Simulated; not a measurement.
According to plane-wave PAW LDA, GaS in the hexagonal phase (P6_3/mmc; Ga on 4f, S on 4f) relaxes to a = 3.537 Å, c = 15.237 Å. Ga has 3 nearest neighbours from 2.31 Å (trigonal pyramidal); S has 3 nearest neighbours from 2.31 Å (trigonal pyramidal). Against the elements it lies at -0.67 eV/atom, with no fitted shifts.

It is gapped at this level: 1.37 eV (indirect). The valence maximum lies at Γ and the conduction minimum at M (3 equivalent valleys). The screened hybrid HSE06 puts the gap at 2.21 eV. Gap from LDA with spin–orbit coupling: 1.37 eV. The electron mass is 0.24, 1.1, 13 mₑ (principal values). The hole mass is 0.14, 2.6, 2.6 mₑ (principal values).

The relaxed-ion elastic constants in GPa are C11 = 123, C12 = 32.5, C13 = 10.6, C33 = 36.7, C44 = 10.1. The elastic constants imply a Debye temperature near 284 K. Perturbation theory gives ε∞ = 7.27 (xx = yy), 5.81 (zz). Born charges are Ga +1.79, S -1.79 e. Bader charges are Ga +0.77, S -0.77 e.

Measured, for comparison: gap (eV) 2.50 [compiled measured gap; temperature not stated; as given in Manish Kothakonda, Aaron D. Kaplan, Eric B. Isaacs et al., ACS Materials Au (2022), arXiv:2208.02841] against 1.37 (1.37 with spin–orbit coupling); HSE06 2.21. The calculation is for a static lattice.

Symmetry was held in the LDA relaxation. A crystal of weakly bound layers computed without a dispersion correction: the cell and the soft elastic constants depend strongly on that. The references are the lowest solids computed at this level, not always the standard phases. Spin–orbit coupling is left out wherever it is not named.

Potentials: the later of the program's two PAW sets.
